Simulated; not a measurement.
CsSnI3 (cubic perovskite, Pm-3m) is relaxed with the unnamed program at the PBE level (PAW). What lattice parameters of the conventional cell result?

a = 6.271 Å.

Is it a metal or does it have a gap at this level?

A gap of 0.46 eV, direct.

Measured, for comparison: a (Å) 6.219 [high temperature; as given in Roberto L. Moreira, Anderson Dias, Journal of Physics and Chemistry of Solids (2007), arXiv:cond-mat/0703451] against 6.271. The calculation is for a static lattice.

This is a known high-temperature phase of the composition, computed here at zero pressure and temperature. Symmetry was held in the PBE relaxation; whether a distortion lowers the energy is not shown. The volume moved by 18 % from the start of the relaxation. Spin–orbit coupling is left out wherever it is not named.

Potentials: the later of the program's two PAW sets.
